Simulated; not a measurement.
**H₂Cl (doublet): inputs that go wrong at distance H1–H2 along a hydrogen transfer = 0.926 Å**

2 inputs are run for H₂Cl (doublet) as typed; the log has to tell whether the result can be used and what must change.

Computed with an electronic-structure code, Gaussian basis. Level: the settings change from run to run.

### Step 1. The system

The geometry derives from fragments relaxed apart (PBE0/def2-TZVP) and kept rigid, so it is no stationary point. A hydrogen atom is moved between rigid fragments.

3 atoms, charge 0, spin multiplicity 2.

Atoms are counted from 1 here; the program's logs count them from 0.

Bond lengths: H2–Cl3 1.485 Å.

### Step 2. Try 1

The input, in.yaml:

```yaml
crystal:
  periodic: [false, false, false]
  atoms:
    - {symbol: H, position_ang: [0.000000, 0.000000, -1.112333]}
    - {symbol: H, position_ang: [0.000000, 0.000000, -0.186333]}
    - {symbol: Cl, position_ang: [0.000000, 0.000000, 1.298667]}
basis:
  gaussian: {orbitals: 6-31G}
magnetization: {spin_polarized: false, initial_magnetization: 1}
correlation: {method: ccsd_t, frozen_orbitals: {H: 20}}
```

The run is started by

```
> dft run in.yaml --threads 1 --pin off --events-out ev --progress --plain --max-ram 2393MiB
```

What it wrote:

```text
Functional definition: HF
  name "HF"
  cite "Fock, Z. Phys. 61, 126 (1930) doi:10.1007/BF01340294"
  parent pbe
  exchange = exact_x
  correlation = 0
Error: "frozen_orbitals" has no count for Cl
```

Wall time 0.06 s (1 thread of Intel Xeon Platinum 8488C, shared host).

Diagnosis: The run was refused. The frozen-orbital counts are incomplete or too large. Fix: leave frozen_orbitals out, or give each element a count that its core has.

### Step 3. Try 2

The input, in.yaml:

```yaml
crystal:
  periodic: [false, false, false]
  atoms:
    - {symbol: H, position_ang: [0.050000, 0.050000, 0.113667]}
    - {symbol: H, position_ang: [0.000000, 0.000000, -0.186333]}
    - {symbol: Cl, position_ang: [0.000000, 0.000000, 1.298667]}
basis:
  gaussian: {orbitals: cc-pVTZ-DK}
magnetization: {spin_polarized: false, initial_magnetization: 1}
correlation: {method: ccsd_t, electrons: valence, diis_vectors: 4}
accuracy: high
scf: {omitted_lower_state_checks: [cluster_reference]}
output: {forces: true}
```

Same command.

What it wrote, shortened:

```text
Functional definition: HF
  name "HF"
  cite "Fock, Z. Phys. 61, 126 (1930) doi:10.1007/BF01340294"
  parent pbe
[...]
790 factors; integrals over basis functions are off by at most 3.8e-9 eV
[...]
mean field -12554.97214819 eV, -461.3867163803 hartree, gradient 2.3e-8 eV, S^2 0.750000; 0 other end points of the search recorded, 0 dependent functions left out
5 core orbitals not correlated: weight in the atoms' cores, before any rotation towards them, 1.000 or more for the frozen orbitals, at most 0.000 for the correlated occupied ones
reference -12554.97214819 eV, -461.3867163803 hartree; 5, 4 occupied and 52, 53 virtual orbitals, 790 factors
second order -5.96072555 eV of doubles, -0.10473880 eV of singles
cycle   1  -6.54063145 eV  change   -4.7e-1 eV  update   4.0e-2
[...]
cycle  21  -6.68591151 eV  change  -2.1e-10 eV  update  3.9e-10
perturbative correction -0.21442940 eV, -0.0078801350 hartree
[...]
Total energy: -12561.87248910 eV, -461.6402992315 hartree
Relativity: scalar
Atom 0 at     0.050000     0.050000     0.113667 Å, force    18.041021    18.041021    93.557261 eV/Å
Atom 1 at     0.000000     0.000000    -0.186333 Å, force   -17.546446   -17.546446  -109.774238 eV/Å
Atom 2 at     0.000000     0.000000     1.298667 Å, force    -0.494575    -0.494575    16.216978 eV/Å
Dipole moment:     0.002957     0.002957    -0.225514 e Å
Checks for a lower state left out: cluster_reference
```

Run time: 19 s. Hardware: 1 thread of Intel Xeon Platinum 8488C, shared host; peak memory 0.4 GiB.

**Diagnosis.** The run converged, which proves nothing about the input. One atom lies on top of another. The shortest distance is 0.31 Å, against 0.93 Å in the geometry of step 1. Its energy belongs to another geometry. To mend it, restore its position.

### Step 4. Summary

```
try                       level      ended                                                  cause    time
  1       CCSD(T) on ROHF/6-31G    refused  the frozen-orbital counts are incomplete or too large  0.06 s
  2  CCSD(T) on ROHF/cc-pVTZ-DK  converged                        one atom lies on top of another    19 s
```

1 refused, 1 converged. The input that converges on a wrong geometry or spin is the dangerous one: no error points at it, so geometry and ⟨S²⟩ have to be checked.
